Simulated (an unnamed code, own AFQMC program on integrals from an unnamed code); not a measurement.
# BSiH₅ (singlet): quantum Monte Carlo beside coupled cluster at distance B1–H4 along a hydrogen transfer = 1.427 Å, cc-pVDZ

How near does AFQMC come to the top of the ladder for BSiH₅ (singlet)?

Method: cc-pVDZ, frozen cores; program: unnamed code, Gaussian basis, and an in-house AFQMC program on its integrals; all values are calculated.

To be run: PBE (unrestricted); CCSD(T) on RHF; r2SCAN (unrestricted); PBE0 (unrestricted); B3LYP (unrestricted); CCSDT(Q) on RHF; wB97M-V (unrestricted); B2PLYP (unrestricted); CCSD(T) on RHF; CCSD(T) on RHF; PBE (unrestricted); r2SCAN (unrestricted); PBE0 (unrestricted); B3LYP (unrestricted); wB97M-V (unrestricted); B2PLYP (unrestricted); Phaseless AFQMC, CISD trial on RHF; UHF; CCSD(T) on UHF; CCSDT(Q) on UHF; Phaseless AFQMC, CISD trial on UHF.

### 1 What is computed

The geometry derives from fragments relaxed apart (PBE0/def2-TZVP) and kept rigid, so it is no stationary point. A hydrogen atom is moved between rigid fragments.

7 atoms, charge 0, spin multiplicity 1.

Atoms are counted from 1 here; the program's logs count them from 0.

Bond lengths: B1–H2 1.193 Å, B1–H3 1.193 Å, B1–H4 1.427 Å, H4–Si5 1.616 Å, Si5–H6 1.526 Å, Si5–H7 1.526 Å. Angles: H2–B1–H3 120.0°, H2–B1–H4 120.0°, H3–B1–H4 120.0°, B1–H4–Si5 180.0°, H4–Si5–H6 113.7°, H4–Si5–H7 113.7°, H6–Si5–H7 91.2°.

Coordinates:

```xyz
7

B    -2.1183    0.0401    0.0000
H    -2.7150    1.0737    0.0000
H    -2.7150   -0.9935    0.0000
H    -0.6913    0.0401    0.0000
Si    0.9247    0.0401    0.0000
H     1.5369   -0.8342    1.0900
H     1.5369   -0.8342   -1.0900
```

### 2 PBE (unrestricted)

Input file in.yaml:

```yaml
crystal:
  periodic: [false, false, false]
  atoms:
    - {symbol: B, position_ang: [-2.118253, 0.040114, 0.000000]}
    - {symbol: H, position_ang: [-2.714986, 1.073685, 0.000000]}
    - {symbol: H, position_ang: [-2.714986, -0.993457, 0.000000]}
    - {symbol: H, position_ang: [-0.691253, 0.040114, 0.000000]}
    - {symbol: Si, position_ang: [0.924747, 0.040114, 0.000000]}
    - {symbol: H, position_ang: [1.536928, -0.834170, 1.090012]}
    - {symbol: H, position_ang: [1.536928, -0.834170, -1.090012]}
basis:
  gaussian: {orbitals: cc-pVDZ}
magnetization: {spin_polarized: true, initial_magnetization: 0}
hamiltonian: {xc: {name: PBE}}
output: {orbitals: {seedname: orbitals}}
```

Command:

```bash
dft run in.yaml --threads 1 --pin off --events-out ev --progress --plain --max-ram 8192MiB --backend cpu
```

Standard output:

```text
Functional definition: PBE
  name "PBE"
  cite "Perdew, Burke & Ernzerhof, Phys. Rev. Lett. 77, 3865 (1996) doi:10.1103/PhysRevLett.77.3865"
  parent pbe
  parameter kappa = 0.804
  parameter beta = 0.06672455060314922
  exchange = pbe_x(kappa = kappa, mu = beta*pi^2/3)
  correlation = pbe_c(beta = beta)
682 factors; their error is unknown
mean field evaluation 1: about -8623.7455 eV, gradient 1.2e1 eV
mean field evaluation 2: about -8623.0994 eV, gradient 1.4e1 eV
mean field evaluation 4: about -8625.0977 eV, gradient 2.2e0 eV
mean field evaluation 8: about -8625.1217 eV, gradient 9.1e-2 eV
mean field evaluation 16: about -8625.1218 eV, gradient 5.0e-5 eV
mean field evaluation 32: about -8618.5586 eV, gradient 1.3e-3 eV
mean field evaluation 64: about -8623.8684 eV, gradient 8.5e-1 eV
mean field evaluation 96: about -8625.0679 eV, gradient 7.2e-1 eV
mean field -8625.12177442 eV, -316.9673788923 hartree, gradient 2.3e-6 eV, S^2 0.000000; 10 other end points of the search recorded, 0 dependent functions left out
reference -8625.12180958 eV, -316.9673801845 hartree; 12, 12 occupied and 45, 45 virtual orbitals, 682 factors
Total energy: -8625.12180958 eV, -316.9673801845 hartree
```

Wall time 6 s (1 thread of AMD EPYC 7R13 (Zen 3), shared host); peak memory 1.6 GiB.

From the report: ⟨S²⟩ of the determinant 0.000 (pure singlet: 0.00).

### 3 CCSD(T) on RHF

in.yaml: that of step 2 with these lines changed.

```diff
@@ -12,4 +12,3 @@
   gaussian: {orbitals: cc-pVDZ}
-magnetization: {spin_polarized: true, initial_magnetization: 0}
-hamiltonian: {xc: {name: PBE}}
-output: {orbitals: {seedname: orbitals}}
+magnetization: {spin_polarized: false}
+correlation: {method: ccsd_t, electrons: outside_noble_gas, hamiltonian_folder: ham}
```

Command:

```bash
dft run in.yaml --threads 1 --pin off --events-out ev --progress --plain --max-ram 24576MiB --backend cuda --devices 0, --max-vram 18GiB
```

Standard output (excerpt; [...] marks lines left out):

```text
Functional definition: HF
  name "HF"
  cite "Fock, Z. Phys. 61, 126 (1930) doi:10.1007/BF01340294"
  parent pbe
[...]
529 factors; integrals over basis functions are off by at most 1.2e-3 eV
[...]
mean field -8608.48680102 eV, -316.3560548957 hartree, gradient 3.1e-6 eV, S^2 0.000000; 1 other end points of the search recorded, 0 dependent functions left out; unrestricted orbitals would lower it
6 core orbitals not correlated: weight in the atoms' cores, before any rotation towards them, 1.000 or more for the frozen orbitals, at most 0.000 for the correlated occupied ones
reference -8608.48680102 eV, -316.3560548957 hartree; 6, 6 occupied and 45, 45 virtual orbitals, 529 factors
second order -5.31609424 eV of doubles, -0.00000000 eV of singles
cycle   1  -6.28540786 eV  change   -9.7e-1 eV  update   8.0e-2
[...]
cycle  12  -6.67860521 eV  change   -4.6e-6 eV  update   7.0e-6
perturbative correction -0.17244051 eV, -0.0063370718 hartree
Total energy: -8615.33784675 eV, -316.6078261822 hartree
```

Wall time 16 s (1 × NVIDIA H100 80GB HBM3 with 1 thread of AMD EPYC 7R13 (Zen 3), shared host); peak host memory 1.6 GiB.

From the report: correlation -6.8510 eV; T1 0.019; largest double amplitude 0.10.

This run also writes the integrals to the folder ham.

### 4 r2SCAN (unrestricted)

in.yaml: that of step 3 with these lines changed.

```diff
@@ -12,3 +12,3 @@
   gaussian: {orbitals: cc-pVDZ}
-magnetization: {spin_polarized: false}
-correlation: {method: ccsd_t, electrons: outside_noble_gas, hamiltonian_folder: ham}
+magnetization: {spin_polarized: true, initial_magnetization: 0}
+hamiltonian: {xc: {name: r2SCAN}}
```

Command:

```bash
dft run in.yaml --threads 1 --pin off --events-out ev --progress --plain --max-ram 8192MiB --backend cpu
```

Standard output (excerpt; [...] marks lines left out):

```text
Functional definition: r2SCAN
  name "r2SCAN"
  cite "Furness, Kaplan, Ning, Perdew & Sun, J. Phys. Chem. Lett. 11, 8208 (2020) doi:10.1021/acs.jpclett.0c02405"
  cite "Furness, Kaplan, Ning, Perdew & Sun, J. Phys. Chem. Lett. 11, 9248 (2020) doi:10.1021/acs.jpclett.0c03077"
  parent r2scan
[...]
682 factors; their error is unknown
[...]
mean field -8629.30111796 eV, -317.1209669347 hartree, gradient 2.1e-6 eV, S^2 0.000000; 9 other end points of the search recorded, 0 dependent functions left out
reference -8629.30112914 eV, -317.1209673454 hartree; 12, 12 occupied and 45, 45 virtual orbitals, 682 factors
Total energy: -8629.30112914 eV, -317.1209673454 hartree
```

Run time: 11 s. Hardware: 1 thread of AMD EPYC 7R13 (Zen 3), shared host; peak memory 1.6 GiB.

From the report: ⟨S²⟩ of the determinant 0.000 (pure singlet: 0.00).

### 5 PBE0 (unrestricted)

in.yaml: that of step 4 with these lines changed.

```diff
@@ -13,2 +13,3 @@
 magnetization: {spin_polarized: true, initial_magnetization: 0}
-hamiltonian: {xc: {name: r2SCAN}}
+hamiltonian: {xc: {name: PBE0}}
+output: {orbitals: {seedname: orbitals}}
```

Same command.

Standard output (excerpt; [...] marks lines left out):

```text
Functional definition: PBE0
  name "PBE0"
  cite "Adamo & Barone, J. Chem. Phys. 110, 6158 (1999) doi:10.1063/1.478522"
  cite "Perdew, Burke & Ernzerhof, Phys. Rev. Lett. 77, 3865 (1996) doi:10.1103/PhysRevLett.77.3865"
  parent pbe
[...]
529 factors; integrals over basis functions are off by at most 1.2e-3 eV
[...]
mean field -8626.17909400 eV, -317.0062346702 hartree, gradient 3.0e-6 eV, S^2 0.000000; 2 other end points of the search recorded, 0 dependent functions left out
reference -8626.17912032 eV, -317.0062356374 hartree; 12, 12 occupied and 45, 45 virtual orbitals, 529 factors
Total energy: -8626.17912032 eV, -317.0062356374 hartree
```

Wall time 2.3 s (1 thread of AMD EPYC 7R13 (Zen 3), shared host); peak memory 1.6 GiB.

From the report: ⟨S²⟩ of the determinant 0.000 (pure singlet: 0.00).

### 6 B3LYP (unrestricted)

in.yaml: that of step 5 with these lines changed.

```diff
@@ -13,3 +13,2 @@
 magnetization: {spin_polarized: true, initial_magnetization: 0}
-hamiltonian: {xc: {name: PBE0}}
-output: {orbitals: {seedname: orbitals}}
+hamiltonian: {xc: {name: B3LYP}}
```

Launched as before.

Standard output (excerpt; [...] marks lines left out):

```text
Functional definition: B3LYP
  name "B3LYP"
  cite "Stephens, Devlin, Chabalowski & Frisch, J. Phys. Chem. 98, 11623 (1994) doi:10.1021/j100096a001"
  cite "Becke, Phys. Rev. A 38, 3098 (1988) doi:10.1103/PhysRevA.38.3098"
  cite "Lee, Yang & Parr, Phys. Rev. B 37, 785 (1988) doi:10.1103/PhysRevB.37.785"
  cite "Vosko, Wilk & Nusair, Can. J. Phys. 58, 1200 (1980) doi:10.1139/p80-159"
[...]
529 factors; integrals over basis functions are off by at most 1.2e-3 eV
[...]
mean field -8631.69409207 eV, -317.2089071113 hartree, gradient 7.7e-6 eV, S^2 0.000000; 2 other end points of the search recorded, 0 dependent functions left out
reference -8631.69433647 eV, -317.2089160929 hartree; 12, 12 occupied and 45, 45 virtual orbitals, 529 factors
Total energy: -8631.69433647 eV, -317.2089160929 hartree
```

Wall time 1.6 s (1 thread of AMD EPYC 7R13 (Zen 3), shared host); peak memory 1.6 GiB.

From the report: ⟨S²⟩ of the determinant 0.000 (pure singlet: 0.00).

### 7 CCSDT(Q) on RHF

in.yaml: that of step 6 with these lines changed.

```diff
@@ -12,3 +12,3 @@
   gaussian: {orbitals: cc-pVDZ}
-magnetization: {spin_polarized: true, initial_magnetization: 0}
-hamiltonian: {xc: {name: B3LYP}}
+magnetization: {spin_polarized: false}
+correlation: {method: ccsdt_q, electrons: outside_noble_gas}
```

Command:

```bash
dft run in.yaml --threads 1 --pin off --events-out ev --progress --plain --max-ram 24576MiB --backend cuda --devices 0, --max-vram 18GiB
```

Standard output (excerpt; [...] marks lines left out):

```text
Functional definition: HF
  name "HF"
  cite "Fock, Z. Phys. 61, 126 (1930) doi:10.1007/BF01340294"
  parent pbe
[...]
1080 factors; integrals over basis functions are off by at most 2.2e-7 eV
[...]
mean field -8608.48682432 eV, -316.3560557519 hartree, gradient 3.1e-6 eV, S^2 0.000000; 1 other end points of the search recorded, 0 dependent functions left out; unrestricted orbitals would lower it
6 core orbitals not correlated: weight in the atoms' cores, before any rotation towards them, 1.000 or more for the frozen orbitals, at most 0.000 for the correlated occupied ones
reference -8608.48682432 eV, -316.3560557519 hartree; 6, 6 occupied and 45, 45 virtual orbitals, 1080 factors
second order -5.31614751 eV of doubles, -0.00000000 eV of singles
cycle   1  -6.28539790 eV  change   -9.7e-1 eV  update   8.7e-2
[...]
cycle  18  -6.88861744 eV  change   -9.2e-8 eV  update   1.0e-6
perturbative correction -0.00869834 eV, -0.0003196582 hartree
Total energy: -8615.38414011 eV, -316.6095274319 hartree
```

Wall time 8.5 s (1 × NVIDIA H100 80GB HBM3 with 1 thread of AMD EPYC 7R13 (Zen 3), shared host); peak host memory 1.6 GiB.

From the report: correlation -6.8973 eV; T1 0.020; largest double amplitude 0.13.

### 8 wB97M-V (unrestricted)

in.yaml: that of step 7 with these lines changed.

```diff
@@ -12,3 +12,4 @@
   gaussian: {orbitals: cc-pVDZ}
-magnetization: {spin_polarized: false}
-correlation: {method: ccsdt_q, electrons: outside_noble_gas}
+magnetization: {spin_polarized: true, initial_magnetization: 0}
+hamiltonian: {xc: {name: wB97M-V}}
+output: {orbitals: {seedname: orbitals}}
```

Command:

```bash
dft run in.yaml --threads 1 --pin off --events-out ev --progress --plain --max-ram 8192MiB --backend cpu
```

Standard output (excerpt; [...] marks lines left out):

```text
Functional definition: wB97M-V
  name "wB97M-V"
  cite "Mardirossian & Head-Gordon, J. Chem. Phys. 144, 214110 (2016) doi:10.1063/1.4952647"
  cite "Becke, J. Chem. Phys. 107, 8554 (1997) doi:10.1063/1.475007"
  cite "Vydrov & Van Voorhis, J. Chem. Phys. 133, 244103 (2010) doi:10.1063/1.3521275"
  # Of w^i u^j: cxij and so on, Table III.
[...]
  gx(w, u) = 1 - cx + cx01*u + cx10*w
  gss(w, u) = css00 + css04*u^4 + css10*w + css20*w^2 + css43*w^4*u^3
  gos(w, u) = cos00 + cos10*w + (cos20 + cos21*u)*w^2 + (cos60 + cos61*u)*w^6
[...]
      + integral(e_c_pw_mod_opposite_spin*gos(b97_w_opposite, b97_u_opposite)) + vv10(b, c)
529 factors; integrals over basis functions are off by at most 1.2e-3 eV
209 factors; integrals over basis functions are off by at most 1.4e-5 eV
[...]
mean field -8629.06901786 eV, -317.1124374134 hartree, gradient 2.0e-5 eV, S^2 0.000000; 1 other end points of the search recorded, 0 dependent functions left out
reference -8629.06905866 eV, -317.1124389126 hartree; 12, 12 occupied and 45, 45 virtual orbitals, 529 factors
Total energy: -8629.06905866 eV, -317.1124389126 hartree
```

Wall time 5.5 s (1 thread of AMD EPYC 7R13 (Zen 3), shared host); peak memory 1.6 GiB.

From the report: ⟨S²⟩ of the determinant 0.000 (pure singlet: 0.00).

### 9 B2PLYP (unrestricted)

in.yaml: that of step 8 with these lines changed.

```diff
@@ -13,3 +13,3 @@
 magnetization: {spin_polarized: true, initial_magnetization: 0}
-hamiltonian: {xc: {name: wB97M-V}}
-output: {orbitals: {seedname: orbitals}}
+hamiltonian: {xc: {name: B2PLYP}}
+correlation: {electrons: outside_noble_gas}
```

The command is unchanged.

Standard output (excerpt; [...] marks lines left out):

```text
Functional definition: B2PLYP
  name "B2PLYP"
  cite "Grimme, J. Chem. Phys. 124, 034108 (2006) doi:10.1063/1.2148954"
  cite "Becke, Phys. Rev. A 38, 3098 (1988) doi:10.1103/PhysRevA.38.3098"
  cite "Lee, Yang & Parr, Phys. Rev. B 37, 785 (1988) doi:10.1103/PhysRevB.37.785"
[...]
529 factors; integrals over basis functions are off by at most 1.2e-3 eV
[...]
mean field -8624.28764062 eV, -316.9367250407 hartree, gradient 3.2e-6 eV, S^2 0.000000; 4 other end points of the search recorded, 0 dependent functions left out
6 core orbitals not correlated: weight in the atoms' cores, before any rotation towards them, 1.000 or more for the frozen orbitals, at most 0.000 for the correlated occupied ones
reference -8624.28779602 eV, -316.9367307517 hartree; 6, 6 occupied and 45, 45 virtual orbitals, 529 factors
second order -6.71417852 eV of doubles, -0.00000000 eV of singles
Total energy: -8626.10062422 eV, -317.0033509592 hartree
```

It took 3.5 s on 1 thread of AMD EPYC 7R13 (Zen 3), shared host; peak memory 1.6 GiB.

From the report: ⟨S²⟩ of the determinant 0.000 (pure singlet: 0.00).

### 10 CCSD(T) on RHF

in.yaml: that of step 9 with these lines changed.

```diff
@@ -11,5 +11,4 @@
 basis:
-  gaussian: {orbitals: cc-pVDZ}
-magnetization: {spin_polarized: true, initial_magnetization: 0}
-hamiltonian: {xc: {name: B2PLYP}}
-correlation: {electrons: outside_noble_gas}
+  gaussian: {orbitals: def2-TZVPP}
+magnetization: {spin_polarized: false}
+correlation: {method: ccsd_t, electrons: outside_noble_gas}
```

Command:

```bash
dft run in.yaml --threads 1 --pin off --events-out ev --progress --plain --max-ram 24576MiB --backend cuda --devices 0, --max-vram 18GiB
```

Standard output (excerpt; [...] marks lines left out):

```text
Functional definition: HF
  name "HF"
  cite "Fock, Z. Phys. 61, 126 (1930) doi:10.1007/BF01340294"
  parent pbe
[...]
811 factors; integrals over basis functions are off by at most 1.5e-3 eV
[...]
mean field -8608.98138825 eV, -316.3742306410 hartree, gradient 1.3e-6 eV, S^2 0.000000; 4 other end points of the search recorded, 0 dependent functions left out; unrestricted orbitals would lower it
determinant -8608.98138825 eV, -316.3742306410 hartree, with singles and doubles -8616.97267796 eV, -316.6679051212 hartree
determinant -8601.15013512 eV, -316.0864373968 hartree, with singles and doubles -8609.92382922 eV, -316.4088647078 hartree
6 core orbitals not correlated: weight in the atoms' cores, before any rotation towards them, 1.000 or more for the frozen orbitals, at most 0.000 for the correlated occupied ones
reference -8608.98138825 eV, -316.3742306410 hartree; 6, 6 occupied and 131, 131 virtual orbitals, 811 factors
second order -6.50991831 eV of doubles, -0.00000000 eV of singles
cycle   1  -7.75776963 eV  change   -5.6e-1 eV  update   2.6e-2
[...]
cycle  11  -7.77603728 eV  change    2.5e-6 eV  update   5.6e-6
perturbative correction -0.26016027 eV, -0.0095607136 hartree
Total energy: -8617.01758579 eV, -316.6695554536 hartree
```

It took 16 s on 1 × NVIDIA H100 80GB HBM3 with 1 thread of AMD EPYC 7R13 (Zen 3), shared host; peak host memory 1.6 GiB.

From the report: correlation -8.0362 eV; T1 0.019; largest double amplitude 0.09.

### 11 CCSD(T) on RHF

in.yaml: that of step 10 with these lines changed.

```diff
@@ -11,3 +11,3 @@
 basis:
-  gaussian: {orbitals: def2-TZVPP}
+  gaussian: {orbitals: "def2-QZVPP.json"}
 magnetization: {spin_polarized: false}
```

Launched as before.

Standard output (excerpt; [...] marks lines left out):

```text
Functional definition: HF
  name "HF"
  cite "Fock, Z. Phys. 61, 126 (1930) doi:10.1007/BF01340294"
  parent pbe
[...]
1621 factors; integrals over basis functions are off by at most 1.1e-3 eV
[...]
mean field -8609.26480067 eV, -316.3846458553 hartree, gradient 2.2e-6 eV, S^2 0.000000; 4 other end points of the search recorded, 0 dependent functions left out; unrestricted orbitals would lower it
determinant -8609.26480067 eV, -316.3846458553 hartree, with singles and doubles -8617.67190331 eV, -316.6936011788 hartree
determinant -8601.50910635 eV, -316.0996293459 hartree, with singles and doubles -8610.69685591 eV, -316.4372729147 hartree
6 core orbitals not correlated: weight in the atoms' cores, before any rotation towards them, 1.000 or more for the frozen orbitals, at most 0.000 for the correlated occupied ones
reference -8609.26480067 eV, -316.3846458553 hartree; 6, 6 occupied and 265, 265 virtual orbitals, 1621 factors
second order -6.91731969 eV of doubles, -0.00000000 eV of singles
cycle   1  -8.03514303 eV  change   -6.8e-1 eV  update   3.0e-2
[...]
cycle  11  -8.06669637 eV  change    1.6e-6 eV  update   5.9e-6
perturbative correction -0.28659013 eV, -0.0105319930 hartree
Total energy: -8617.61808717 eV, -316.6916234720 hartree
```

Run time: 16 s. Hardware: 1 × NVIDIA H100 80GB HBM3 with 1 thread of AMD EPYC 7R13 (Zen 3), shared host; peak host memory 1.6 GiB.

From the report: correlation -8.3533 eV; T1 0.020; largest double amplitude 0.08.

### 12 PBE (unrestricted)

in.yaml: that of step 11 with these lines changed.

```diff
@@ -11,4 +11,5 @@
 basis:
-  gaussian: {orbitals: "def2-QZVPP.json"}
-magnetization: {spin_polarized: false}
-correlation: {method: ccsd_t, electrons: outside_noble_gas}
+  gaussian: {orbitals: def2-TZVP}
+magnetization: {spin_polarized: true, initial_magnetization: 0}
+hamiltonian: {xc: {name: PBE}}
+output: {orbitals: {seedname: orbitals}}
```

Command:

```bash
dft run in.yaml --threads 1 --pin off --events-out ev --progress --plain --max-ram 8192MiB --backend cpu
```

Standard output:

```text
Functional definition: PBE
  name "PBE"
  cite "Perdew, Burke & Ernzerhof, Phys. Rev. Lett. 77, 3865 (1996) doi:10.1103/PhysRevLett.77.3865"
  parent pbe
  parameter kappa = 0.804
  parameter beta = 0.06672455060314922
  exchange = pbe_x(kappa = kappa, mu = beta*pi^2/3)
  correlation = pbe_c(beta = beta)
641 factors; their error is unknown
mean field evaluation 1: about -8623.4809 eV, gradient 1.6e1 eV
mean field evaluation 2: about -8621.8515 eV, gradient 2.0e1 eV
mean field evaluation 4: about -8625.5681 eV, gradient 4.2e0 eV
mean field evaluation 8: about -8625.7195 eV, gradient 1.4e-1 eV
mean field evaluation 16: about -8625.7196 eV, gradient 3.6e-5 eV
mean field evaluation 32: about -8619.3914 eV, gradient 2.1e-1 eV
mean field evaluation 64: about -8619.8594 eV, gradient 3.1e0 eV
mean field evaluation 96: about -8624.1443 eV, gradient 3.5e0 eV
mean field -8625.71961716 eV, -316.9893492078 hartree, gradient 6.2e-6 eV, S^2 0.000000; 10 other end points of the search recorded, 0 dependent functions left out
reference -8625.71966059 eV, -316.9893508038 hartree; 12, 12 occupied and 86, 86 virtual orbitals, 641 factors
Total energy: -8625.71966059 eV, -316.9893508038 hartree
```

Run time: 9.5 s. Hardware: 1 thread of AMD EPYC 7R13 (Zen 3), shared host; peak memory 1.6 GiB.

From the report: ⟨S²⟩ of the determinant 0.000 (pure singlet: 0.00).

### 13 r2SCAN (unrestricted)

in.yaml: that of step 12 with these lines changed.

```diff
@@ -13,3 +13,2 @@
 magnetization: {spin_polarized: true, initial_magnetization: 0}
-hamiltonian: {xc: {name: PBE}}
-output: {orbitals: {seedname: orbitals}}
+hamiltonian: {xc: {name: r2SCAN}}
```

Launched as before.

Standard output (excerpt; [...] marks lines left out):

```text
Functional definition: r2SCAN
  name "r2SCAN"
  cite "Furness, Kaplan, Ning, Perdew & Sun, J. Phys. Chem. Lett. 11, 8208 (2020) doi:10.1021/acs.jpclett.0c02405"
  cite "Furness, Kaplan, Ning, Perdew & Sun, J. Phys. Chem. Lett. 11, 9248 (2020) doi:10.1021/acs.jpclett.0c03077"
  parent r2scan
[...]
641 factors; their error is unknown
[...]
mean field -8629.83221834 eV, -317.1404845136 hartree, gradient 3.9e-6 eV, S^2 0.000000; 9 other end points of the search recorded, 0 dependent functions left out
reference -8629.83223449 eV, -317.1404851072 hartree; 12, 12 occupied and 86, 86 virtual orbitals, 641 factors
Total energy: -8629.83223449 eV, -317.1404851072 hartree
```

Wall time 17 s (1 thread of AMD EPYC 7R13 (Zen 3), shared host); peak memory 1.6 GiB.

From the report: ⟨S²⟩ of the determinant 0.000 (pure singlet: 0.00).

[end of part 1 of 2]
